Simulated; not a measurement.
# AlBH (quartet): one geometry, many settings at a displaced geometry (v1)

What do other methods and options give for AlBH (quartet) at this geometry, and how long do they take?

Computed with an electronic-structure code, Gaussian basis. Level: the settings change from run to run.

19 further runs of the same task are left out: 5 that didn't finish, 14 set aside as unsound or not needed. Runs told in other sessions of the task aren't counted.

**1. The geometry**

The geometry is a PBE0/def2-TZVP stationary point (not a proven minimum) with its atoms shifted at random (size 0.040 Å).

3 atoms, charge 0, spin multiplicity 4.

Atoms are counted from 1 here; the program's logs count them from 0.

Bond lengths: B1–Al2 1.952 Å, B1–H3 1.133 Å. Angles: Al2–B1–H3 177.1°.

Coordinates:

```xyz
3
charge 0, multiplicity 4
B    -0.01543   -0.00901    0.27354
Al   -0.01627   -0.02515   -1.67841
H     0.03170    0.03416    1.40487
```

**2. HF (UHF)/STO-3G**

Contents of in.yaml:

```yaml
crystal:
  periodic: [false, false, false]
  atoms:
    - {symbol: B, position_ang: [-0.015433, -0.009008, 0.273540]}
    - {symbol: Al, position_ang: [-0.016266, -0.025151, -1.678413]}
    - {symbol: H, position_ang: [0.031698, 0.034159, 1.404873]}
basis:
  gaussian: {orbitals: STO-3G}
magnetization: {spin_polarized: true, initial_magnetization: 3}
hamiltonian: {xc: hf}
output: {forces: true, orbitals: {seedname: orbitals}}
```

On the command line:

```bash
$ dft run in.yaml --threads 1 --pin off --events-out ev --progress --plain --max-ram 2393MiB
```

What it wrote:

```text
Functional definition: HF
  name "HF"
  cite "Fock, Z. Phys. 61, 126 (1930) doi:10.1007/BF01340294"
  parent pbe
  exchange = exact_x
  correlation = 0
168 factors; integrals over basis functions are off by at most 2.5e-5 eV
mean field evaluation 1: about -7174.9776 eV, gradient 1.3e1 eV
mean field evaluation 2: about -7174.9883 eV, gradient 1.3e1 eV
mean field evaluation 4: about -7176.9222 eV, gradient 2.3e0 eV
mean field evaluation 8: about -7177.0334 eV, gradient 1.9e-3 eV
mean field -7177.03294591 eV, -263.7510959946 hartree, gradient 2.4e-5 eV, S^2 3.787967; 0 other end points of the search recorded, 0 dependent functions left out
the calculation of the forces begins
reference -7177.03294591 eV, -263.7510959946 hartree; 11, 8 occupied and 4, 7 virtual orbitals, 168 factors
Total energy: -7177.03294591 eV, -263.7510959946 hartree
Atom 0 at    -0.015433    -0.009008     0.273540 Å, force    -0.056779    -0.066904    -3.234608 eV/Å
Atom 1 at    -0.016266    -0.025151    -1.678413 Å, force     0.017324     0.036064     2.952866 eV/Å
Atom 2 at     0.031698     0.034159     1.404873 Å, force     0.039455     0.030840     0.281742 eV/Å
Dipole moment:    -0.003697    -0.011060    -1.052734 e Å
```

Wall time 0.09 s (1 thread of Arm Neoverse V2, shared host).

From the report: ⟨S²⟩ of the determinant 3.788 (pure quartet: 3.75).

**3. CCSD on UHF/cc-pVDZ**

in.yaml, as its differences from that of step 2:

```diff
@@ -7,5 +7,7 @@
 basis:
-  gaussian: {orbitals: STO-3G}
+  gaussian: {orbitals: cc-pVDZ}
 magnetization: {spin_polarized: true, initial_magnetization: 3}
-hamiltonian: {xc: hf}
-output: {forces: true, orbitals: {seedname: orbitals}}
+hamiltonian: {pseudopotentials: {relativity: scalar}}
+correlation: {method: ccsd, electrons: outside_noble_gas}
+accuracy: high
+scf: {lower_state_search: off}
```

The command is unchanged.

What it wrote, cut to the lines that bear on the results:

```text
Functional definition: HF
  name "HF"
  cite "Fock, Z. Phys. 61, 126 (1930) doi:10.1007/BF01340294"
  parent pbe
[...]
710 factors; integrals over basis functions are off by at most 3.6e-9 eV
[...]
mean field -7278.08686764 eV, -267.4647591214 hartree, gradient 7.0e-8 eV, S^2 3.759947; 0 other end points of the search recorded, 0 dependent functions left out
6 core orbitals not correlated: weight in the atoms' cores, before any rotation towards them, 1.000 or more for the frozen orbitals, at most 0.000 for the correlated occupied ones
reference -7278.08686764 eV, -267.4647591214 hartree; 5, 2 occupied and 26, 29 virtual orbitals, 710 factors
second order -2.76311603 eV of doubles, -0.00000000 eV of singles
cycle   1  -3.22169447 eV  change   -4.6e-1 eV  update   6.7e-2
[...]
cycle  24  -3.43428286 eV  change  -3.0e-10 eV  update  8.5e-10
Total energy: -7281.52115050 eV, -267.5909666886 hartree
Relativity: scalar
Checks for a lower state left out: stability, starts, cluster_reference, orbital_swaps, neighbouring_geometries, increment
```

Run time: 0.91 s. Hardware: 1 thread of Arm Neoverse V2, shared host.

From the report: ⟨S²⟩ of the determinant 3.760 (pure quartet: 3.75); correlation -3.4343 eV; T1 0.026; largest double amplitude 0.09.

**4. MRCISD+Q(7,6)/STO-3G**

Contents of in.yaml:

```yaml
crystal:
  periodic: [false, false, false]
  atoms:
    - {symbol: B, position_ang: [-0.015433, -0.009008, 0.273540]}
    - {symbol: Al, position_ang: [-0.016266, -0.025151, -1.678413]}
    - {symbol: H, position_ang: [0.031698, 0.034159, 1.404873]}
basis:
  gaussian: {orbitals: STO-3G}
magnetization: {spin_polarized: false, initial_magnetization: 3}
correlation: {method: fic_mrcisd_q, electrons: valence, active_space: {window: {electrons: 7, orbitals: 6}, states: [{multiplicity: 4, weights: [0.5, 1]}, {multiplicity: 6, weights: [1]}]}}
scf: {lower_state_search: off}
```

Same command.

What it wrote, cut to the lines that bear on the results:

```text
Functional definition: HF
  name "HF"
  cite "Fock, Z. Phys. 61, 126 (1930) doi:10.1007/BF01340294"
  parent pbe
[...]
238 factors; integrals over basis functions are off by at most 2.6e-8 eV
[...]
mean field -7176.70805321 eV, -263.7391564081 hartree, gradient 2.5e-6 eV, S^2 3.750000; 0 other end points of the search recorded, 0 dependent functions left out
reference -7176.70805321 eV, -263.7391564081 hartree; 11, 8 occupied and 4, 7 virtual orbitals, 238 factors
state -7177.25721503 eV, -263.7593377327 hartree
state -7174.17030253 eV, -263.6458957907 hartree
contracted CI cycle   1: correlation 0.00000000 eV, 0.0000000000 hartree, residual 7.37e0 eV
contracted CI cycle   2: correlation -1.55331485 eV, -0.0570832677 hartree, residual 1.97e0 eV
contracted CI cycle   3: correlation -1.66464473 eV, -0.0611745656 hartree, residual 3.83e-1 eV
[...]
state -7170.13727578 eV, -263.4976847911 hartree
contracted CI cycle   1: correlation 0.00000000 eV, 0.0000000000 hartree, residual 5.26e0 eV
contracted CI cycle   2: correlation -0.81063022 eV, -0.0297901110 hartree, residual 9.77e-1 eV
contracted CI cycle   3: correlation -0.84177508 eV, -0.0309346635 hartree, residual 3.25e-1 eV
contracted CI cycle   4: correlation -0.84625745 eV, -0.0310993877 hartree, residual 1.14e-1 eV
contracted CI cycle   5: correlation -0.84675585 eV, -0.0311177035 hartree, residual 3.34e-2 eV
contracted CI cycle   6: correlation -0.84679504 eV, -0.0311191438 hartree, residual 9.37e-3 eV
contracted CI cycle   7: correlation -0.84679784 eV, -0.0311192467 hartree, residual 2.31e-3 eV
contracted CI cycle   8: correlation -0.84679800 eV, -0.0311192527 hartree, residual 4.26e-4 eV
state -7170.13727578 eV, -263.4976847911 hartree; corrected -7171.01285022 eV, -263.5298615584 hartree
Total energy: -7174.30036570 eV, -263.6506755241 hartree
Checks for a lower state left out: stability, starts, cluster_reference, orbital_swaps, neighbouring_geometries, increment
```

It took 0.52 s on 1 thread of Arm Neoverse V2, shared host.

From the report: 55 determinants; active occupations (of the averaged states) 2.00, 1.57, 1.02, 0.99, 0.81, 0.61.

**5. NEVPT2(9,7)/6-31G**

Contents of in.yaml:

```yaml
crystal:
  periodic: [false, false, false]
  atoms:
    - {symbol: B, position_ang: [-0.015433, -0.009008, 0.273540]}
    - {symbol: Al, position_ang: [-0.016266, -0.025151, -1.678413]}
    - {symbol: H, position_ang: [0.031698, 0.034159, 1.404873]}
basis:
  gaussian: {orbitals: 6-31G}
magnetization: {spin_polarized: false, initial_magnetization: 3}
correlation: {method: sc_nevpt2, electrons: all, active_space: {window: {electrons: 9, orbitals: 7}, states: [{multiplicity: 4, weights: [0.5, 1]}], root: 1}}
scf: {lower_state_search: light}
```

Same command.

What it wrote, cut to the lines that bear on the results:

```text
Functional definition: HF
  name "HF"
  cite "Fock, Z. Phys. 61, 126 (1930) doi:10.1007/BF01340294"
  parent pbe
[...]
489 factors; integrals over basis functions are off by at most 1.6e-7 eV
[...]
mean field -7266.21365367 eV, -267.0284265560 hartree, gradient 1.1e-6 eV, S^2 3.750000; 2 other end points of the search recorded, 0 dependent functions left out
reference -7266.21365367 eV, -267.0284265560 hartree; 11, 8 occupied and 13, 16 virtual orbitals, 489 factors
state -7266.47642771 eV, -267.0380833236 hartree
state -7264.08625146 eV, -266.9502459667 hartree
state -7266.47642771 eV, -267.0380833236 hartree; corrected -7267.95061752 eV, -267.0922587999 hartree
state -7264.08625146 eV, -266.9502459667 hartree; corrected -7265.16743332 eV, -266.9899786670 hartree
WARN: 1 active orbitals are nearly empty or full. The corrections depend on them more than the energy does, and are more stable in an active space without them
Total energy: -7265.16743332 eV, -266.9899786670 hartree
```

Run time: 1.4 s. Hardware: 1 thread of Arm Neoverse V2, shared host.

From the report: 245 determinants; active occupations (of the averaged states) 2.00, 2.00, 1.98, 1.01, 0.99, 0.68, 0.34. The report marks this result as in doubt.

**6. BCCD/STO-3G**

Contents of in.yaml:

```yaml
crystal:
  periodic: [false, false, false]
  atoms:
    - {symbol: B, position_ang: [-0.015433, -0.009008, 0.273540]}
    - {symbol: Al, position_ang: [-0.016266, -0.025151, -1.678413]}
    - {symbol: H, position_ang: [0.031698, 0.034159, 1.404873]}
basis:
  gaussian: {orbitals: STO-3G, point_charges: [{charge: 0.50, position_ang: [4.257, -0.896, -0.846]}]}
magnetization: {spin_polarized: true, initial_magnetization: 3}
hamiltonian: {xc: {name: r2SCAN}}
correlation: {method: bccd, electrons: outside_noble_gas}
accuracy: high
scf: {lower_state_search: full}
output: {forces: true}
```

Same command.

What it wrote, cut to the lines that bear on the results:

```text
Functional definition: r2SCAN
  name "r2SCAN"
  cite "Furness, Kaplan, Ning, Perdew & Sun, J. Phys. Chem. Lett. 11, 8208 (2020) doi:10.1021/acs.jpclett.0c02405"
  cite "Furness, Kaplan, Ning, Perdew & Sun, J. Phys. Chem. Lett. 11, 9248 (2020) doi:10.1021/acs.jpclett.0c03077"
  parent r2scan
[...]
242 factors; integrals over basis functions are off by at most 5.2e-9 eV
[...]
mean field -7193.69229122 eV, -264.3633156426 hartree, gradient 9.0e-8 eV, S^2 3.763250; 5 other end points of the search recorded, 0 dependent functions left out
6 core orbitals not correlated: weight in the atoms' cores, before any rotation towards them, 0.999 or more for the frozen orbitals, at most 0.000 for the correlated occupied ones
reference -7176.73665966 eV, -263.7402076758 hartree; 5, 2 occupied and 4, 7 virtual orbitals, 242 factors
second order -1.60252079 eV of doubles, -0.08832939 eV of singles
cycle   1  -1.96075314 eV  change   -2.7e-1 eV  update   7.5e-2
[...]
cycle  25  -2.18429535 eV  change   1.7e-10 eV  update  3.6e-10
[...]
Total energy: -7178.92095501 eV, -263.8204790494 hartree
Atom 0 at    -0.015433    -0.009008     0.273540 Å, force     0.060102    -0.086911    -3.863172 eV/Å
Atom 1 at    -0.016266    -0.025151    -1.678413 Å, force    -0.136853     0.046883     2.534844 eV/Å
Atom 2 at     0.031698     0.034159     1.404873 Å, force     0.069558     0.040743     1.262705 eV/Å
Dipole moment:    -0.040024    -0.001930    -0.836980 e Å
```

It took 12 s on 1 thread of Arm Neoverse V2, shared host.

From the report: ⟨S²⟩ of the determinant 3.763 (pure quartet: 3.75); correlation -2.1843 eV; largest double amplitude 0.11.

**7. CCSDT/6-31++G****

Contents of in.yaml:

```yaml
crystal:
  periodic: [false, false, false]
  atoms:
    - {symbol: B, position_ang: [-0.015433, -0.009008, 0.273540]}
    - {symbol: Al, position_ang: [-0.016266, -0.025151, -1.678413]}
    - {symbol: H, position_ang: [0.031698, 0.034159, 1.404873]}
basis:
  gaussian: {orbitals: "6-31++G**"}
magnetization: {spin_polarized: true, initial_magnetization: 3}
hamiltonian: {xc: {name: B3LYP}, pseudopotentials: {relativity: scalar}}
correlation: {method: ccsdt, electrons: valence}
output: {forces: true}
```

Launched as before.

What it wrote, cut to the lines that bear on the results:

```text
Functional definition: B3LYP
  name "B3LYP"
  cite "Stephens, Devlin, Chabalowski & Frisch, J. Phys. Chem. 98, 11623 (1994) doi:10.1021/j100096a001"
  cite "Becke, Phys. Rev. A 38, 3098 (1988) doi:10.1103/PhysRevA.38.3098"
  cite "Lee, Yang & Parr, Phys. Rev. B 37, 785 (1988) doi:10.1103/PhysRevB.37.785"
  cite "Vosko, Wilk & Nusair, Can. J. Phys. 58, 1200 (1980) doi:10.1139/p80-159"
[...]
726 factors; integrals over basis functions are off by at most 1.7e-7 eV
[...]
mean field -7296.38631321 eV, -268.1372513420 hartree, gradient 5.9e-6 eV, S^2 3.753634; 2 other end points of the search recorded, 0 dependent functions left out
6 core orbitals not correlated: weight in the atoms' cores, before any rotation towards them, 1.000 or more for the frozen orbitals, at most 0.000 for the correlated occupied ones
reference -7277.41011234 eV, -267.4398888227 hartree; 5, 2 occupied and 37, 40 virtual orbitals, 726 factors
second order -2.99202614 eV of doubles, -0.14329872 eV of singles
cycle   1  -3.43441352 eV  change   -3.0e-1 eV  update   7.0e-2
[...]
cycle  16  -3.78542286 eV  change    5.2e-8 eV  update   5.0e-7
[...]
Total energy: -7281.19553519 eV, -267.5790005468 hartree
Relativity: scalar
Atom 0 at    -0.015433    -0.009008     0.273540 Å, force    -0.005774    -0.015185    -1.381779 eV/Å
Atom 1 at    -0.016266    -0.025151    -1.678413 Å, force    -0.019354    -0.014207    -0.022527 eV/Å
Atom 2 at     0.031698     0.034159     1.404873 Å, force     0.025128     0.029392     1.404306 eV/Å
Dipole moment:     0.003917     0.000348    -0.312922 e Å
```

It took 53 s on 1 thread of Arm Neoverse V2, shared host; peak memory 0.61 GiB.

From the report: ⟨S²⟩ of the determinant 3.754 (pure quartet: 3.75); correlation -3.7854 eV; T1 0.015; largest double amplitude 0.08. The orbitals are Kohn-Sham ones, so correlation energy and T1 don't compare with those on Hartree-Fock orbitals.

**8. All runs side by side**

 † marks a result that the program doubts.

| level | correlated | functions | energy (eV) | time |
| --- | --- | --- | --- | --- |
| HF (UHF)/STO-3G |  | 15 | -7177.0329 | 0.09 s |
| CCSD on UHF/cc-pVDZ (relativity set) | outside noble gas | 37 | -7281.5212 | 0.91 s |
| MRCISD+Q(7,6)/STO-3G (mean of several states) | valence | 15 | -7174.3004 | 0.52 s |
| NEVPT2(9,7)/6-31G (excited root 1 of an average) † | all | 24 | -7265.1674 | 1.4 s |
| BCCD/STO-3G (beside a point charge, on r2SCAN orbitals) | outside noble gas | 15 | -7178.9210 | 12 s |
| CCSDT/6-31++G** (on B3LYP orbitals, relativity set) | valence | 48 | -7281.1955 | 53 s |

**9. What came out**

| quantity | value |
| --- | --- |
| runs | 6 |
| quickest | HF (UHF)/STO-3G, 0.09 s |
| slowest | CCSDT/6-31++G** (on B3LYP orbitals, relativity set), 53 s |

What this shows: Total energies in different bases, with other cores or another treatment of relativity can't be set against each other. CCSDT/6-31++G** (on B3LYP orbitals, relativity set) took 584 times as long as HF (UHF)/STO-3G; the jobs differ in more than the method.
